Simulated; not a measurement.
**Enthalpy of formation of rock-salt TiC: levels of theory against measurement**

Reference value: -0.956 ± 0.02 eV/atom (measured, 298 K, copied from a table, unchecked, no zero-point or thermal correction; as tabulated in Wang et al. (2021), doi:10.1038/s41598-021-94550-5).

What do LDA, PBE, PBE-D3(BJ), r²SCAN+rVV10, PBE0 give, and how far is each from the reference?


```tsv
level (code)	value (eV/atom)	difference (eV/atom)
LDA	-0.946	+0.010
PBE	-0.831	+0.125
PBE-D3(BJ)	-0.903	+0.053
r²SCAN+rVV10	-1.022	-0.066
PBE0	-0.995	-0.039
```

Nearest as printed: LDA. Levels that could be the nearest, with a margin of 0.030 eV/atom (twice that across the reference) picked here for doubts on the reference and the settings, and for temperature and zero-point motion: LDA (+0.010 eV/atom), PBE0 (-0.039 eV/atom), r²SCAN+rVV10 (-0.066 eV/atom). PBE-D3(BJ) (+0.053 eV/atom) is nearer than r²SCAN+rVV10 as printed, but it lies on the same side of the reference as LDA and farther out by more than the margin. Farthest off: PBE (+0.125 eV/atom). Within 0.3 eV/atom: LDA, PBE, PBE-D3(BJ), r²SCAN+rVV10, PBE0. The least costly first-principles kind among them: DFT without exact exchange (LDA, PBE, PBE-D3(BJ), r²SCAN+rVV10).

The reference has no zero-point or thermal correction, while the calculations are for a static lattice, so the differences are not the levels' errors alone.  Each level is taken at its own relaxed cell. The program's density-functional and Hartree–Fock values are scalar-relativistic unless marked +SOC, with PAW data made under PBE.

Differences are worked out from the printed values.

The program is an electronic-structure code.
